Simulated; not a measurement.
Born effective charge (magnitude) of some rock-salt solids

Method: r²SCAN (PAW). References are measured values at room or unstated temperature, uncorrected unless marked, so that the deviations hold thermal and zero-point effects besides the level's error.

Values in e.

```
solid                  reference  r²SCAN  deviation (%)
--------------  ----------------  ------  -------------
rock-salt SrO   2.47 (2.34–2.47)    2.41           -2.4
rock-salt MgO   1.96 (1.96–2.02)    1.98           +1.0
rock-salt LiF               1.04    1.04            0.0
rock-salt LiCl              1.23    1.17           -4.9
rock-salt CaO               2.26    2.33           +3.1
rock-salt NaF               1.02    1.00           -2.0
rock-salt NaCl               1.1    1.08           -1.8
```

Over these 7 solids the mean deviation is -1.0 %, the mean absolute deviation 2.2 % (median 2.0 %), and the worst case rock-salt LiCl at -4.9 %; the value is below the reference in 4 of 7 cases.

Brackets give the range of the sources taken for a reference, where it is wide; it can hold other temperatures.

Differences are worked out from the printed values.

Each level is taken at its own relaxed cell. The program's density-functional and Hartree–Fock values are scalar-relativistic unless marked +SOC, with PAW data made under PBE.

Not in this set, of the rock-salt solids with a reference value in our tables and a result at some level: 1 for no value at r²SCAN (not run, a failed fit, an unstable or unbound cell, or a value held back for tests); 1 for sources at odds. These can be a level's best or worst cases. Solids without a released value at any level aren't counted. Layered and molecular crystals are counted apart.

References as tabulated in Posternak et al. (1997), arXiv:cond-mat/9702086; Shukla (2000), arXiv:cond-mat/0002285; arXiv:2311.05107.

The program is a quantum-chemistry and plane-wave code.
